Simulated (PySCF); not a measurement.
**MgO (magnesium oxide): TPSS/aug-cc-pVTZ**

What is the vertical electron affinity of MgO (magnesium oxide) at TPSS/aug-cc-pVTZ? The job is set up through a Python script.

The calculation is run with PySCF 2.14.0.

1 further run of the same task is left out (set aside as unsound or not needed).

## 1. The system as given

MgO has 2 atoms, charge 0, and is taken as a singlet. SMILES: `[O]=[Mg]`. The shape comes from GFN2-xTB, which is rough for such elements, and wasn't checked as a minimum.

Bond lengths: O1–Mg2 1.642 Å.

## 2. The energy at TPSS/aug-cc-pVTZ

Input file calc.py:

```python
from pyscf import gto, dft

molecule = gto.M(
    atom='''
O      0.000000     0.000000     0.000000
Mg     0.000000     0.000000     1.641970
''',
    verbose=4,
    max_memory=1860,
    basis='aug-cc-pvtz',
    charge=0,
)

mf = dft.RKS(molecule)
mf.xc = 'tpss'
mf.conv_tol = 1e-10
mf.grids.level = 5
mf.kernel()
if not mf.converged:
    mf = mf.newton().run(mf.mo_coeff, mf.mo_occ)

e_final = mf.e_tot
print('E = %.10f Eh' % e_final)
```

Command:

```bash
$ OMP_NUM_THREADS=1 python calc.py
```

The log of the run:

```text
PySCF version 2.14.0

[INPUT] num. atoms = 2
[INPUT] num. electrons = 20
[INPUT] charge = 0
[INPUT] spin (= nelec alpha-beta = 2S) = 0
[INPUT] symmetry False subgroup None
[INPUT] Mole.unit = angstrom
[INPUT] Symbol           X                Y                Z      unit          X                Y                Z       unit  Magmom
[INPUT]  1 O      0.000000000000   0.000000000000   0.000000000000 AA    0.000000000000   0.000000000000   0.000000000000 Bohr   0.0
[INPUT]  2 Mg     0.000000000000   0.000000000000   1.641970000000 AA    0.000000000000   0.000000000000   3.102873604752 Bohr   0.0

nuclear repulsion = 30.9390623752687
number of shells = 26
number of NR pGTOs = 136
number of NR cGTOs = 96
basis = aug-cc-pvtz
ecp = {}

******** <class 'pyscf.dft.rks.RKS'> ********
method = RKS
initial guess = minao
damping factor = 0
level_shift factor = 0
DIIS = <class 'pyscf.scf.diis.CDIIS'>
diis_start_cycle = 1
diis_space = 8
diis_damp = 0
SCF conv_tol = 1e-10
SCF conv_tol_grad = None
SCF max_cycles = 50
direct_scf = True
direct_scf_tol = 1e-13
XC library pyscf.dft.libxc version 7.0.0
    S. Lehtola, C. Steigemann, M. J.T. Oliveira, and M. A.L. Marques.,  SoftwareX 7, 1–5 (2018)
XC functionals = tpss
    J. Tao, J. P. Perdew, V. N. Staroverov, and G. E. Scuseria.,  Phys. Rev. Lett. 91, 146401 (2003)
    J. Tao, J. P. Perdew, V. N. Staroverov, and G. E. Scuseria.,  Phys. Rev. Lett. 91, 146401 (2003)
radial grids:
    Treutler-Ahlrichs [JCP 102, 346 (1995); DOI:10.1063/1.469408] (M4) radial grids

becke partition: Becke, JCP 88, 2547 (1988); DOI:10.1063/1.454033
pruning grids: <function nwchem_prune>
grids dens level: 5
symmetrized grids: False
atomic radii adjust function: <function treutler_atomic_radii_adjust>
small_rho_cutoff = 0
Set gradient conv threshold to 1e-05
Initial guess from minao.
tot grids = 84624
init E= -275.329830827787
  HOMO = -0.410829747810544  LUMO = -0.141653669801881  gap/eV = 7.32465
cycle= 1 E= -274.774331896304  delta_E= 0.555  |g|= 1.43  |ddm|= 1.27
  HOMO = -0.0487938275434799  LUMO = -0.0117849160677128  gap/eV = 1.00706
cycle= 2 E= -266.859095248582  delta_E= 7.92  |g|= 3.15  |ddm|= 2.59
  HOMO = -0.357577580150402  LUMO = -0.121609639985994  gap/eV = 6.42101
cycle= 3 E= -275.022312754069  delta_E= -8.16  |g|= 0.878  |ddm|= 2.56
  HOMO = -0.107301721496726  LUMO = -0.0894165658303407  gap/eV = 0.48668
cycle= 4 E= -274.298514510745  delta_E= 0.724  |g|= 1.79  |ddm|= 1.58
  HOMO = -0.120380392102238  LUMO = -0.105218357126761  gap/eV = 0.41258
cycle= 5 E= -274.723526327356  delta_E= -0.425  |g|= 1.39  |ddm|= 0.279
  HOMO = -0.138883691943542  LUMO = -0.122727086190537  gap/eV = 0.43964
cycle= 6 E= -274.99414443074  delta_E= -0.271  |g|= 1.03  |ddm|= 0.237
  HOMO = -0.148602073674102  LUMO = -0.130419755364811  gap/eV = 0.49477
cycle= 7 E= -275.185245579841  delta_E= -0.191  |g|=  0.6  |ddm|= 0.256
  HOMO = -0.170931058214418  LUMO = -0.145177006339864  gap/eV = 0.70080
cycle= 8 E= -275.263779849109  delta_E= -0.0785  |g|= 0.243  |ddm|= 0.204
  HOMO = -0.183370150531591  LUMO = -0.149212985405553  gap/eV = 0.92946
cycle= 9 E= -275.279068482966  delta_E= -0.0153  |g|= 0.0154  |ddm|= 0.156
  HOMO = -0.181023954406836  LUMO = -0.147355338488127  gap/eV = 0.91617
cycle= 10 E= -275.279115818284  delta_E= -4.73e-05  |g|= 0.00954  |ddm|= 0.0273
  HOMO = -0.181619031081049  LUMO = -0.147530511566472  gap/eV = 0.92760
cycle= 11 E= -275.279140923464  delta_E= -2.51e-05  |g|= 0.0019  |ddm|= 0.0078
  HOMO = -0.181526544349073  LUMO = -0.147480914021898  gap/eV = 0.92643
cycle= 12 E= -275.279141882586  delta_E= -9.59e-07  |g|= 0.000242  |ddm|= 0.00117
  HOMO = -0.181508330757331  LUMO = -0.147472214689559  gap/eV = 0.92617
cycle= 13 E= -275.279141899298  delta_E= -1.67e-08  |g|= 2.89e-05  |ddm|= 0.000195
  HOMO = -0.181509412451216  LUMO = -0.147472332320792  gap/eV = 0.92620
cycle= 14 E= -275.279141899508  delta_E= -2.1e-10  |g|= 5.74e-06  |ddm|= 1.55e-05
  HOMO = -0.181509781144429  LUMO = -0.147472483603673  gap/eV = 0.92620
cycle= 15 E= -275.279141899517  delta_E= -9.27e-12  |g|= 8.89e-08  |ddm|= 4.21e-06
  HOMO = -0.181509789082082  LUMO = -0.147472467848191  gap/eV = 0.92620
Extra cycle  E= -275.279141899518  delta_E= -5.68e-13  |g|= 4.85e-07  |ddm|= 4.12e-07
converged SCF energy = -275.279141899518
E = -275.2791418995 Eh
```

Run time: 48 s. Hardware: 1 thread of Arm Neoverse V1, shared host; peak memory 0.49 GiB.

## 3. The doublet anion

Input file start.xyz:

```xyz
2

O      0.000000     0.000000     0.000000
Mg     0.000000     0.000000     1.641970
```

Input file job.py:

```python
from pyscf import gto, dft

mol = gto.M(
    atom='start.xyz',
    charge=-1,
    max_memory=1860,
    verbose=4,
    spin=1,
    basis='aug-cc-pvtz',
)

myscf = dft.UKS(mol, xc='tpss')
myscf.grids.level = 5
myscf.conv_tol = 1e-10
myscf.kernel()
if not myscf.converged:
    myscf = myscf.newton().run(myscf.mo_coeff, myscf.mo_occ)

e_tot = myscf.e_tot
print('E(%s) = %.9f' % ('TPSS', e_tot))
```

Command:

```bash
$ OMP_NUM_THREADS=1 python job.py
```

The log of the run:

```text
PySCF version 2.14.0

[INPUT] num. atoms = 2
[INPUT] num. electrons = 21
[INPUT] charge = -1
[INPUT] spin (= nelec alpha-beta = 2S) = 1
[INPUT] symmetry False subgroup None
[INPUT] Mole.unit = angstrom
[INPUT] Symbol           X                Y                Z      unit          X                Y                Z       unit  Magmom
[INPUT]  1 O      0.000000000000   0.000000000000   0.000000000000 AA    0.000000000000   0.000000000000   0.000000000000 Bohr   0.0
[INPUT]  2 Mg     0.000000000000   0.000000000000   1.641970000000 AA    0.000000000000   0.000000000000   3.102873604752 Bohr   0.0

nuclear repulsion = 30.9390623752687
number of shells = 26
number of NR pGTOs = 136
number of NR cGTOs = 96
basis = aug-cc-pvtz
ecp = {}

******** <class 'pyscf.dft.uks.UKS'> ********
method = UKS
initial guess = minao
damping factor = 0
level_shift factor = 0
DIIS = <class 'pyscf.scf.diis.CDIIS'>
diis_start_cycle = 1
diis_space = 8
diis_damp = 0
SCF conv_tol = 1e-10
SCF conv_tol_grad = None
SCF max_cycles = 50
direct_scf = True
direct_scf_tol = 1e-13
number electrons alpha = 11  beta = 10
XC library pyscf.dft.libxc version 7.0.0
    S. Lehtola, C. Steigemann, M. J.T. Oliveira, and M. A.L. Marques.,  SoftwareX 7, 1–5 (2018)
XC functionals = tpss
    J. Tao, J. P. Perdew, V. N. Staroverov, and G. E. Scuseria.,  Phys. Rev. Lett. 91, 146401 (2003)
    J. Tao, J. P. Perdew, V. N. Staroverov, and G. E. Scuseria.,  Phys. Rev. Lett. 91, 146401 (2003)
radial grids:
    Treutler-Ahlrichs [JCP 102, 346 (1995); DOI:10.1063/1.469408] (M4) radial grids

[... 15 lines left out ...]
WARN: beta  nocc = 10  HOMO 0.0913528973127813 >= LUMO 0.091788905210302
[... 1 line left out ...]
WARN: HOMO 0.0913528973127813 >= LUMO 0.091788905210302
[... 78 lines left out ...]
converged SCF energy = -275.341406929304  <S^2> = 0.75517578  2S+1 = 2.0051691
E(TPSS) = -275.341406929
```

Run time: 89 s. Hardware: 1 thread of Arm Neoverse V1, shared host; peak memory 0.5 GiB.

## 4. What came out

Level: TPSS/aug-cc-pVTZ.

```
                                         quantity          value
                        singlet MgO: total energy  -275.27914 Eh
                       singlet MgO: dipole moment         6.99 D
                         singlet MgO: HOMO energy       -4.94 eV
                         singlet MgO: LUMO energy       -4.01 eV
                       singlet MgO: HOMO–LUMO gap        0.93 eV
                      doublet anion: total energy  -275.34141 Eh
doublet anion: HOMO energy (highest over α and β)        0.61 eV
 doublet anion: LUMO energy (lowest over α and β)        1.57 eV
                              doublet anion: ⟨S²⟩          0.755
vertical electron affinity (to the doublet anion)       1.694 eV
```

At fixed nuclei the extra electron is bound by 1.69 eV (163 kJ/mol). The HOMO (doublet anion) lies at positive energy, 0.61 eV, as semi-local functionals often give for anions; only total energies tell whether the electron is bound.
